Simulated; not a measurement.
# C3H2S: single points with varied inputs, part 2 of 2

Gaussian basis; the settings change from run to run. Earlier steps stand in the parts before.

**7. r2SCAN50/def2-mTZVP**

Set apart from the defaults: charge +1, multiplicity 2, restricted open-shell orbitals, the search for lower states set to off.

in.yaml reads:

```yaml
crystal:
  periodic: [false, false, false]
  atoms:
    - {symbol: C, position_ang: [0.309120, 1.065940, 0.258193]}
    - {symbol: C, position_ang: [-0.036050, -0.164222, -0.045987]}
    - {symbol: C, position_ang: [-0.369271, -1.351574, -0.338932]}
    - {symbol: S, position_ang: [-0.780529, -2.816690, -0.700696]}
    - {symbol: H, position_ang: [0.128374, 1.482238, 1.247386]}
    - {symbol: H, position_ang: [0.790356, 1.720308, -0.466165]}
basis:
  gaussian: {orbitals: def2-mTZVP}
total_charge: 1
magnetization: {spin_polarized: false, initial_magnetization: 1}
hamiltonian: {xc: {name: r2SCAN50}}
scf: {lower_state_search: off}
```

Launch:

```bash
dft run in.yaml --threads 2 --pin off --events-out ev --progress --plain --max-ram 4352MiB
```

Output:

```text
Functional definition: r2SCAN50
  name "r2SCAN50"
  cite "Bursch, Neugebauer, Ehlert & Grimme, J. Chem. Phys. 156, 134105 (2022) doi:10.1063/5.0086040"
  cite "Furness, Kaplan, Ning, Perdew & Sun, J. Phys. Chem. Lett. 11, 8208 (2020) doi:10.1021/acs.jpclett.0c02405"
  cite "Furness, Kaplan, Ning, Perdew & Sun, J. Phys. Chem. Lett. 11, 9248 (2020) doi:10.1021/acs.jpclett.0c03077"
  parent r2scan
  parameter a = 0.5
  parameter k0 = 0.174
  parameter k1 = 0.065
  parameter a1 = 4.9479
  exchange = (1 - a)*r2scan_x(k0 = k0, k1 = k1, a1 = a1) + a*exact_x
  correlation = r2scan_c
these checks for a lower state are left out or cut short: stability, starts, cluster_reference, orbital_swaps, neighbouring_geometries, increment
791 factors; integrals over basis functions are off by at most 1.1e-3 eV
mean field evaluation 1: about -13952.8020 eV, gradient 6.3e1 eV
mean field evaluation 2: about -13952.8220 eV, gradient 6.3e1 eV
mean field evaluation 4: about -13964.5205 eV, gradient 8.1e0 eV
mean field evaluation 8: about -13964.7501 eV, gradient 4.8e-1 eV
mean field evaluation 16: about -13964.7479 eV, gradient 7.2e-3 eV
mean field -13964.74791932 eV, -513.1950203888 hartree, gradient 7.7e-6 eV, S^2 0.750000; 0 other end points of the search recorded, 0 dependent functions left out
reference -13964.74792623 eV, -513.1950206427 hartree; 18, 17 occupied and 67, 68 virtual orbitals, 791 factors
Total energy: -13964.74792623 eV, -513.1950206427 hartree
Checks for a lower state left out: stability, starts, cluster_reference, orbital_swaps, neighbouring_geometries, increment
```

Wall time 2.4 s (2 threads of Arm Neoverse V1, shared host).

**8. wB97/6-31G**

Changes to in.yaml since step 7:

```diff
@@ -10,6 +10,3 @@
 basis:
-  gaussian: {orbitals: def2-mTZVP}
-total_charge: 1
-magnetization: {spin_polarized: false, initial_magnetization: 1}
-hamiltonian: {xc: {name: r2SCAN50}}
-scf: {lower_state_search: off}
+  gaussian: {orbitals: 6-31G}
+hamiltonian: {xc: {name: wB97}}
```

Launched as before.

Output:

```text
Functional definition: wB97
  name "wB97"
  cite "Chai & Head-Gordon, J. Chem. Phys. 128, 084106 (2008) doi:10.1063/1.2834918"
  cite "Becke, J. Chem. Phys. 107, 8554 (1997) doi:10.1063/1.475007"
  parameter omega = 0.4/bohr
  parameter cx1 = 1.13116
  parameter cx2 = -2.74915
  parameter cx3 = 12.0900
  parameter cx4 = -5.71642
  parameter css1 = -2.55352
  parameter css2 = 11.8926
  parameter css3 = -26.9452
  parameter css4 = 17.0927
  parameter cos1 = 3.99051
  parameter cos2 = -17.0066
  parameter cos3 = 1.07292
  parameter cos4 = 8.88211
  # The coefficients of nought are those of the uniform gas.
  exchange = spin_sum(e_x_unif_sr(omega)*poly(b97_u_x, 1, cx1, cx2, cx3, cx4)) + exact_x_lr(omega)
  correlation = spin_sum(e_c_pw_same_spin*poly(b97_u_same, 1, css1, css2, css3, css4))
      + integral(e_c_pw_opposite_spin*poly(b97_u_opposite, 1, cos1, cos2, cos3, cos4))
585 factors; integrals over basis functions are off by at most 2.6e-4 eV
243 factors; integrals over basis functions are off by at most 1.3e-5 eV
mean field evaluation 1: about -13971.9904 eV, gradient 1.6e1 eV
mean field evaluation 2: about -13972.5516 eV, gradient 1.0e1 eV
mean field evaluation 4: about -13972.8231 eV, gradient 7.4e-1 eV
mean field evaluation 8: about -13972.8241 eV, gradient 4.8e-2 eV
mean field evaluation 16: about -13972.8242 eV, gradient 4.8e-5 eV
mean field -13972.82416222 eV, -513.4918168413 hartree, gradient 4.8e-5 eV, S^2 0.000000; 0 other end points of the search recorded, 0 dependent functions left out
reference -13972.82415546 eV, -513.4918165929 hartree; 18, 18 occupied and 26, 26 virtual orbitals, 585 factors
Total energy: -13972.82415546 eV, -513.4918165929 hartree
```

Run time: 1.4 s. Hardware: 2 threads of Arm Neoverse V1, shared host.

**9. revPBE/cc-pVTZ**

This run has charge -1, multiplicity 2, atoms shaken by 0.15 Å.

in.yaml reads:

```yaml
crystal:
  periodic: [false, false, false]
  atoms:
    - {symbol: C, position_ang: [0.254663, 0.952508, 0.266428]}
    - {symbol: C, position_ang: [-0.007863, -0.322612, -0.150224]}
    - {symbol: C, position_ang: [-0.407296, -1.511952, -0.505498]}
    - {symbol: S, position_ang: [-0.897327, -2.661310, -0.531598]}
    - {symbol: H, position_ang: [0.202367, 1.401461, 1.363365]}
    - {symbol: H, position_ang: [0.930073, 2.062444, -0.479198]}
basis:
  gaussian: {orbitals: cc-pVTZ}
total_charge: -1
magnetization: {spin_polarized: true, initial_magnetization: 1}
hamiltonian: {xc: {name: revPBE}}
output: {forces: true}
```

Same command.

Output:

```text
Functional definition: revPBE
  name "revPBE"
  cite "Zhang & Yang, Phys. Rev. Lett. 80, 890 (1998) doi:10.1103/PhysRevLett.80.890"
  cite "Perdew, Burke & Ernzerhof, Phys. Rev. Lett. 77, 3865 (1996) doi:10.1103/PhysRevLett.77.3865"
  parameter kappa = 1.245
  parameter beta = 0.06672455060314922
  exchange = pbe_x(kappa = kappa, mu = beta*pi^2/3)
  correlation = pbe_c(beta = beta)
880 factors; their error is unknown
mean field evaluation 1: about -13960.3426 eV, gradient 4.2e1 eV
mean field evaluation 2: about -13885.0069 eV, gradient 1.0e2 eV
mean field evaluation 4: about -13966.4223 eV, gradient 2.3e1 eV
mean field evaluation 8: about -13969.4127 eV, gradient 2.3e-1 eV
mean field evaluation 16: about -13969.3873 eV, gradient 3.6e-3 eV
mean field -13969.38730439 eV, -513.3655146456 hartree, gradient 3.8e-5 eV, S^2 0.757312; 1 other end points of the search recorded, 0 dependent functions left out
the calculation of the forces begins
reference -13969.38734262 eV, -513.3655160504 hartree; 19, 18 occupied and 133, 134 virtual orbitals, 880 factors
Total energy: -13969.38734262 eV, -513.3655160504 hartree
Atom 0 at     0.254663     0.952508     0.266428 Å, force     1.135797     2.011040    -0.047981 eV/Å
Atom 1 at    -0.007863    -0.322612    -0.150224 Å, force     0.390046     1.471336    -0.201681 eV/Å
Atom 2 at    -0.407296    -1.511952    -0.505498 Å, force    15.963372    38.723710     2.705126 eV/Å
Atom 3 at    -0.897327    -2.661310    -0.531598 Å, force   -16.062714   -38.496343    -1.869486 eV/Å
Atom 4 at     0.202367     1.401461     1.363365 Å, force     0.018428    -1.087993    -1.938808 eV/Å
Atom 5 at     0.930073     2.062444    -0.479198 Å, force    -1.444929    -2.621750     1.352829 eV/Å
Dipole moment:    -0.226632    -0.599846     0.039246 e Å
```

Run time: 3.6 s. Hardware: 2 threads of Arm Neoverse V1, shared host.

Largest force 41.972 eV/Å, ⟨S²⟩ 0.757.

**10. wB97X/ANO-RCC-VTZP**

This run has the search for lower states set to off.

in.yaml reads:

```yaml
crystal:
  periodic: [false, false, false]
  atoms:
    - {symbol: C, position_ang: [0.309120, 1.065940, 0.258193]}
    - {symbol: C, position_ang: [-0.036050, -0.164222, -0.045987]}
    - {symbol: C, position_ang: [-0.369271, -1.351574, -0.338932]}
    - {symbol: S, position_ang: [-0.780529, -2.816690, -0.700696]}
    - {symbol: H, position_ang: [0.128374, 1.482238, 1.247386]}
    - {symbol: H, position_ang: [0.790356, 1.720308, -0.466165]}
basis:
  gaussian: {orbitals: ANO-RCC-VTZP}
hamiltonian: {xc: {name: wB97X}}
scf: {lower_state_search: off}
output: {forces: true}
```

Same command.

Output:

```text
Functional definition: wB97X
  name "wB97X"
  cite "Chai & Head-Gordon, J. Chem. Phys. 128, 084106 (2008) doi:10.1063/1.2834918"
  cite "Becke, J. Chem. Phys. 107, 8554 (1997) doi:10.1063/1.475007"
  parameter omega = 0.3/bohr
  parameter cx = 0.157706
  parameter cx1 = 0.726479
  parameter cx2 = 1.04760
  parameter cx3 = -5.70635
  parameter cx4 = 13.2794
  parameter css1 = -4.33879
  parameter css2 = 18.2308
  parameter css3 = -31.7430
  parameter css4 = 17.2901
  parameter cos1 = 2.37031
  parameter cos2 = -11.3995
  parameter cos3 = 6.58405
  parameter cos4 = -3.78132
  # The coefficients of nought are those of the uniform gas.
  exchange = spin_sum(e_x_unif_sr(omega)*poly(b97_u_x, 1 - cx, cx1, cx2, cx3, cx4)) + cx*exact_x_sr(omega)
      + exact_x_lr(omega)
  correlation = spin_sum(e_c_pw_same_spin*poly(b97_u_same, 1, css1, css2, css3, css4))
      + integral(e_c_pw_opposite_spin*poly(b97_u_opposite, 1, cos1, cos2, cos3, cos4))
these checks for a lower state are left out or cut short: stability, starts, cluster_reference, orbital_swaps, neighbouring_geometries, increment
1077 factors; their error is unknown
257 factors; integrals over basis functions are off by at most 5.5e-5 eV
mean field evaluation 1: about -14005.1790 eV, gradient 3.2e1 eV
mean field evaluation 2: about -14005.2095 eV, gradient 3.1e1 eV
mean field evaluation 4: about -14007.7038 eV, gradient 1.1e0 eV
mean field evaluation 8: about -14007.7151 eV, gradient 6.7e-2 eV
mean field evaluation 16: about -14007.7304 eV, gradient 1.6e-4 eV
mean field -14007.73044695 eV, -514.7745991448 hartree, gradient 3.8e-6 eV, S^2 0.000000; 0 other end points of the search recorded, 0 dependent functions left out
the calculation of the forces begins
reference -14007.73040465 eV, -514.7745975903 hartree; 18, 18 occupied and 134, 134 virtual orbitals, 1077 factors
Total energy: -14007.73040465 eV, -514.7745975903 hartree
Relativity: scalar
Atom 0 at     0.309120     1.065940     0.258193 Å, force    -0.024760    -0.089494    -0.022197 eV/Å
Atom 1 at    -0.036050    -0.164222    -0.045987 Å, force     0.077694     0.275638     0.068863 eV/Å
Atom 2 at    -0.369271    -1.351574    -0.338932 Å, force    -0.018580    -0.064161    -0.016500 eV/Å
Atom 3 at    -0.780529    -2.816690    -0.700696 Å, force     0.014607     0.051265     0.012772 eV/Å
Atom 4 at     0.128374     1.482238     1.247386 Å, force     0.002476    -0.076813    -0.091118 eV/Å
Atom 5 at     0.790356     1.720308    -0.466165 Å, force    -0.051436    -0.096436     0.048180 eV/Å
Dipole moment:     0.130865     0.466331     0.115263 e Å
Checks for a lower state left out: stability, starts, cluster_reference, orbital_swaps, neighbouring_geometries, increment
```

Wall time 11 s (2 threads of Arm Neoverse V1, shared host); peak memory 0.42 GiB.

Largest force 0.295 eV/Å, dipole 2.39 D.

**11. All runs side by side**

| level | charge | multiplicity | geometry | functions | energy (eV) | time |
| --- | --- | --- | --- | --- | --- | --- |
| PBE0-DH/cc-pVTZ | 0 | 3 | relaxed | 152 | -13968.533 | 14 s |
| PBEsol/pcseg-2 | 0 | 3 | relaxed | 152 | -13937.830 | 3.8 s |
| wPBEh/STO-3G | 0 | 1 | relaxed | 26 | -13810.869 | 2.1 s |
| B2PLYP/cc-pVTZ-DK | 0 | 1 | relaxed | 152 | -14002.552 | 8 s |
| PBE0-DH/aug-cc-pVTZ | 0 | 1 | relaxed | 234 | -13969.591 | 12 s |
| r2SCAN50/def2-mTZVP | 1 | 2 | relaxed | 85 | -13964.748 | 2.4 s |
| wB97/6-31G | 0 | 1 | relaxed | 44 | -13972.824 | 1.4 s |
| revPBE/cc-pVTZ | -1 | 2 | shaken | 152 | -13969.387 | 3.6 s |
| wB97X/ANO-RCC-VTZP | 0 | 1 | relaxed | 152 | -14007.730 | 11 s |

**12. Results**

What follows sums up all 2 parts.

| quantity | value |
| --- | --- |
| runs | 9 |
| quickest | wB97/6-31G, 1.4 s |
| slowest | PBE0-DH/cc-pVTZ, 14 s |
| spread of total energies, same state and geometry | 196.9 eV |
| dipole, same state and geometry | 2.15 to 2.39 D |

**Reading.** PBE0-DH/cc-pVTZ took 10 times as long as wB97/6-31G. The jobs differ in tasks and options as well as level. The totals spread over 197 eV; they can't be compared across methods or bases. Some of these runs are scalar-relativistic and others not, which shifts the totals of all-electron atoms past neon by eV; core potentials, where a basis has them, take the core out of the total altogether. At the PBE0-D4/def2-TZVP geometry and in the same state, runs without warnings or point charges leave forces up to 0.62 eV/Å (B2PLYP/cc-pVTZ-DK).
